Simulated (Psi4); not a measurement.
# B3LYP/6-31G(d) (spherical functions) run of C3H4 (propyne)

What is the vertical singlet–triplet gap of C3H4 (propyne) at B3LYP/6-31G* (spherical functions)? The job is set up through a QCSchema input.

The results are computed with Psi4 1.11.

4 further runs of the same task are left out: 2 that didn't finish, 2 set aside as unsound or not needed.

**Measured values to compare with.**

NIST CCCBDB quotes, for the gas: dipole moment 0.78 D.

The runs below are set against these values where they give the same quantity.

**1. The molecule**

C3H4 has 7 atoms, charge 0, and is taken as a singlet. As SMILES, `C#CC`. Geometry: relaxed at PBE0-D4/def2-TZVP.

Bond lengths: C1–C2 1.200 Å, C2–C3 1.449 Å, C1–H4 1.064 Å, C3–H5 1.093 Å, C3–H6 1.093 Å, C3–H7 1.093 Å. Angles: C1–C2–C3 180.0°, C2–C1–H4 180.0°, C2–C3–H5 110.9°, C2–C3–H6 110.9°, C2–C3–H7 110.9°, H5–C3–H6 108.0°, H5–C3–H7 108.0°, H6–C3–H7 108.0°.

**2. Energy and forces at B3LYP/6-31G(d) (spherical functions)**

Input file input.json:

```json
{
  "schema_name": "qcschema_input",
  "schema_version": 1,
  "molecule": {
    "schema_name": "qcschema_molecule",
    "schema_version": 2,
    "symbols": ["C", "C", "C", "H", "H", "H", "H"],
    "geometry": [-2.54582014, -1.26530392, -1.4965875, -0.74895515, -0.37225715, -0.44051406, 1.42131971, 0.70636073, 0.8355991, -4.13899154, -2.05691019, -2.43343813, 2.38337928, 2.07280279, -0.3767169, 0.84975315, 1.67773665, 2.5653788, 2.77935249, -0.7624289, 1.34627869],
    "molecular_charge": 0,
    "molecular_multiplicity": 1,
    "fix_symmetry": "c1"
  },
  "driver": "gradient",
  "model": {
    "method": "b3lyp",
    "basis": "6-31G*"
  },
  "keywords": {
    "puream": true,
    "e_convergence": 1e-09,
    "d_convergence": 1e-08,
    "scf_type": "pk",
    "dft_radial_points": 99,
    "dft_spherical_points": 590
  }
}
```

Command:

```
$ psi4 --qcschema input.json -n 1 --memory 1600MB
```

stdout:

```text
[...]
  Running in c1 symmetry.
[...]
  Nuclear repulsion =   58.945343807436508
[...]
  Multiplicity = 1
[...]
  Nalpha       = 11
  Nbeta        = 11
[...]
    Number of basis functions: 50
[...]
   @RKS iter   1:  -116.42486103589107   -3.69725e-01   1.24182e-02 DIIS/ADIIS
[...]
   @RKS iter  10:  -116.65042664319918   -1.00897e-12   1.69743e-09 DIIS
[...]
    Orbital Energies [Eh]
    ---------------------
    Doubly Occupied:
       1A    -10.196506     2A    -10.176594     3A    -10.162896
       4A     -0.776130     5A     -0.695251     6A     -0.523828
       7A     -0.449887     8A     -0.431018     9A     -0.431017
      10A     -0.259796    11A     -0.259796
[...]
  @RKS Final Energy:  -116.65042664319918
   => Energetics <=
    Nuclear Repulsion Energy =             58.9453438074365081
    One-Electron Energy =                -272.1436623970768096
    Two-Electron Energy =                 110.8936158844325490
    DFT Exchange-Correlation Energy =     -14.3457239379914157
    Empirical Dispersion Energy =           0.0000000000000000
    VV10 Nonlocal Energy =                  0.0000000000000000
    Total Energy =                       -116.6504266431991823
[...]
 Multipole Moments:
 ------------------------------------------------------------------------------------
     Multipole            Electronic (a.u.)      Nuclear  (a.u.)        Total (a.u.)
 ------------------------------------------------------------------------------------
 L = 1.  Multiply by 2.5417464519 to convert [e a0] to [Debye]
 Dipole X            :         -1.7380906            1.9502263            0.2121357
 Dipole Y            :         -0.8638783            0.9693508            0.1054725
 Dipole Z            :         -1.0219406            1.1466301            0.1246895
 Magnitude           :                                                    0.2677190
[...]
  -Total Gradient:
     Atom            X                  Y                   Z
    ------   -----------------  -----------------  -----------------
       1        0.011525569063     0.005724933566     0.006784731254
       2       -0.005812897298    -0.002888940338    -0.003427855134
       3       -0.001899913088    -0.000945447511    -0.001110563846
       4        0.001154503431     0.000576048330     0.000675935132
       5       -0.002081354227    -0.002030976329     0.000771863918
       6       -0.000358123575    -0.001589005990    -0.002532181446
       7       -0.002527787646     0.001153420901    -0.001162026920
[...]
```

The result, in JSON:

```text
{
 "driver": "gradient",
 "model": {
  "method": "b3lyp",
  "basis": "6-31G*"
 },
 "success": true,
 "return_result": [0.011525569063052188, 0.005724933565924822, 0.0067847312538877325, -0.00581289729809592, -0.0028889403377900247, -0.0034278551339282926, -0.001899913087754418, -0.0009454475105795113, -0.0011105638458013996, 0.0011545034313158176, 0.0005760483303351577, 0.0006759351321342366, -0.002081354226682375, -0.0020309763292499783, 0.0007718639178870279, -0.00035812357481961044, -0.0015890059895629915, -0.0025321814464933645, -0.0025277876456626935, 0.0011534209013799035, -0.0011620269197360755],
 "properties": {
  "calcinfo_nbasis": 50,
  "calcinfo_nmo": 50,
  "calcinfo_nalpha": 11,
  "calcinfo_nbeta": 11,
  "calcinfo_natom": 7,
  "nuclear_repulsion_energy": 58.94534380743651,
  "return_energy": -116.65042664319918,
  "return_gradient": [0.011525569063052188, 0.005724933565924822, 0.0067847312538877325, -0.00581289729809592, -0.0028889403377900247, -0.0034278551339282926, -0.001899913087754418, -0.0009454475105795113, -0.0011105638458013996, 0.0011545034313158176, 0.0005760483303351577, 0.0006759351321342366, -0.002081354226682375, -0.0020309763292499783, 0.0007718639178870279, -0.00035812357481961044, -0.0015890059895629915, -0.0025321814464933645, -0.0025277876456626935, 0.0011534209013799035, -0.0011620269197360755],
  "scf_one_electron_energy": -272.1436623970768,
  "scf_two_electron_energy": 110.89361588443255,
  "scf_xc_energy": -14.345723937991416,
  "scf_dipole_moment": [0.21213570952949334, 0.10547248578021895, 0.1246894611156173],
  "scf_total_energy": -116.65042664319918,
  "scf_total_gradient": [0.011525569063052188, 0.005724933565924822, 0.0067847312538877325, -0.00581289729809592, -0.0028889403377900247, -0.0034278551339282926, -0.001899913087754418, -0.0009454475105795113, -0.0011105638458013996, 0.0011545034313158176, 0.0005760483303351577, 0.0006759351321342366, -0.002081354226682375, -0.0020309763292499783, 0.0007718639178870279, -0.00035812357481961044, -0.0015890059895629915, -0.0025321814464933645, -0.0025277876456626935, 0.0011534209013799035, -0.0011620269197360755],
  "scf_iterations": 10
 }
}
```

It took 13 s on 1 thread of Intel Xeon at 2.70GHz, shared host; peak memory 0.76 GiB.

**3. The triplet at the same level**

Input file c3h4.json:

```json
{
  "schema_name": "qcschema_input",
  "schema_version": 1,
  "molecule": {
    "schema_name": "qcschema_molecule",
    "schema_version": 2,
    "symbols": ["C", "C", "C", "H", "H", "H", "H"],
    "geometry": [-2.54582014, -1.26530392, -1.4965875, -0.74895515, -0.37225715, -0.44051406, 1.42131971, 0.70636073, 0.8355991, -4.13899154, -2.05691019, -2.43343813, 2.38337928, 2.07280279, -0.3767169, 0.84975315, 1.67773665, 2.5653788, 2.77935249, -0.7624289, 1.34627869],
    "molecular_charge": 0,
    "molecular_multiplicity": 3,
    "fix_symmetry": "c1"
  },
  "driver": "gradient",
  "model": {
    "method": "b3lyp",
    "basis": "6-31G*"
  },
  "keywords": {
    "reference": "uks",
    "puream": true,
    "e_convergence": 1e-09,
    "d_convergence": 1e-08,
    "scf_type": "pk",
    "dft_radial_points": 99,
    "dft_spherical_points": 590,
    "maxiter": 100,
    "scf_properties": ["MULLIKEN_CHARGES", "LOWDIN_CHARGES", "MAYER_INDICES"]
  }
}
```

Command:

```
$ psi4 --qcschema c3h4.json -n 1 --memory 1600MB
```

stdout, shortened:

```text
[...]
  Running in c1 symmetry.
[...]
  Nuclear repulsion =   58.945343807436508
[...]
  Multiplicity = 3
[...]
  Nalpha       = 12
  Nbeta        = 10
[...]
    Number of basis functions: 50
[...]
   @UKS iter   1:  -116.21225580160890   -1.57119e-01   1.19168e-02 DIIS/ADIIS
[...]
   @UKS iter  48:  -116.43509513369158   -4.14673e-11   3.47190e-09 DIIS
[...]
   @S^2 Observed:                2.005906546E+00
[...]
  @UKS Final Energy:  -116.43509513369158
   => Energetics <=
    Nuclear Repulsion Energy =             58.9453438074365081
    One-Electron Energy =                -271.7405735668202169
    Two-Electron Energy =                 110.7393099373573335
    DFT Exchange-Correlation Energy =     -14.3791753116651897
    Empirical Dispersion Energy =           0.0000000000000000
    VV10 Nonlocal Energy =                  0.0000000000000000
    Total Energy =                       -116.4350951336915756
[...]
 Multipole Moments:
[...]
  Mulliken Charges: (a.u.)
   Center  Symbol    Alpha    Beta     Spin     Total
       1     C     3.75097  2.68340  1.06757 -0.43436
       2     C     3.31458  2.39280  0.92179  0.29262
       3     C     3.23000  3.32170 -0.09171 -0.55170
       4     H     0.37461  0.43538 -0.06077  0.19001
       5     H     0.42744  0.39951  0.02793  0.17305
       6     H     0.47664  0.36659  0.11005  0.15678
       7     H     0.42577  0.40063  0.02514  0.17360
   Total alpha = 12.00000, Total beta = 10.00000, Total charge =  0.00000
  Lowdin Charges: (a.u.)
[...]
  -Total Gradient:
     Atom            X                  Y                   Z
    ------   -----------------  -----------------  -----------------
       1        0.205350454522     0.100568294119     0.118356386598
       2       -0.211542999383    -0.099547879463    -0.115578671256
       3        0.018741519895     0.013634228694     0.017813132493
       4       -0.001414439139    -0.000697329610    -0.000828627906
       5       -0.002972156692    -0.006187252539     0.000794958442
       6       -0.004266575298    -0.010502616727    -0.016137280591
       7       -0.003895784120     0.002732597646    -0.004419983225
[...]
```

The result, in JSON:

```text
{
 "driver": "gradient",
 "model": {
  "method": "b3lyp",
  "basis": "6-31G*"
 },
 "success": true,
 "return_result": [0.2053504545220322, 0.10056829411941642, 0.11835638659757054, -0.21154299938258708, -0.09954787946284596, -0.11557867125624428, 0.018741519894698966, 0.013634228693561894, 0.017813132492834588, -0.0014144391388528632, -0.0006973296103719856, -0.0008286279064866342, -0.002972156691721378, -0.006187252538621138, 0.0007949584417810129, -0.00426657529764226, -0.010502616727341624, -0.016137280590807657, -0.003895784119924098, 0.002732597645603657, -0.004419983224779836],
 "properties": {
  "calcinfo_nbasis": 50,
  "calcinfo_nmo": 50,
  "calcinfo_nalpha": 12,
  "calcinfo_nbeta": 10,
  "calcinfo_natom": 7,
  "nuclear_repulsion_energy": 58.94534380743651,
  "return_energy": -116.43509513369158,
  "return_gradient": [0.2053504545220322, 0.10056829411941642, 0.11835638659757054, -0.21154299938258708, -0.09954787946284596, -0.11557867125624428, 0.018741519894698966, 0.013634228693561894, 0.017813132492834588, -0.0014144391388528632, -0.0006973296103719856, -0.0008286279064866342, -0.002972156691721378, -0.006187252538621138, 0.0007949584417810129, -0.00426657529764226, -0.010502616727341624, -0.016137280590807657, -0.003895784119924098, 0.002732597645603657, -0.004419983224779836],
  "scf_one_electron_energy": -271.7405735668202,
  "scf_two_electron_energy": 110.73930993735733,
  "scf_xc_energy": -14.37917531166519,
  "scf_dipole_moment": [0.1142415337973477, 0.033935776050211364, 0.0313664495067878],
  "scf_total_energy": -116.43509513369158,
  "scf_total_gradient": [0.2053504545220322, 0.10056829411941642, 0.11835638659757054, -0.21154299938258708, -0.09954787946284596, -0.11557867125624428, 0.018741519894698966, 0.013634228693561894, 0.017813132492834588, -0.0014144391388528632, -0.0006973296103719856, -0.0008286279064866342, -0.002972156691721378, -0.006187252538621138, 0.0007949584417810129, -0.00426657529764226, -0.010502616727341624, -0.016137280590807657, -0.003895784119924098, 0.002732597645603657, -0.004419983224779836],
  "scf_iterations": 48
 }
}
```

It took 59 s on 1 thread of Intel Xeon at 2.70GHz, shared host; peak memory 0.76 GiB.

**4. Summary of results**

Level: B3LYP/6-31G* (spherical functions).

| quantity | value |
| --- | --- |
| singlet: total energy | -116.65043 Eh |
| singlet: dipole moment | 0.68 D |
| singlet: HOMO energy | -7.07 eV |
| singlet: LUMO energy | 1.75 eV |
| singlet: HOMO–LUMO gap | 8.82 eV |
| singlet: largest force on an atom | 0.748 eV/Å |
| triplet: total energy | -116.43510 Eh |
| triplet: dipole moment | 0.31 D |
| triplet: HOMO energy (highest over α and β) | -1.40 eV |
| triplet: ⟨S²⟩ | 2.006 |
| triplet: largest force on an atom | 13.411 eV/Å |
| vertical energy of the triplet above the singlet | 5.859 eV |

What this shows: At this shape the triplet lies 5.86 eV (565 kJ/mol) above the singlet. The largest force (singlet) is 0.75 eV/Å: the shape isn't a stationary point for this species at this level. At B3LYP/6-31G*: Experiment gives 0.78 D for the dipole moment (NIST CCCBDB), so the computed value is 0.10 D (13 %) too low.
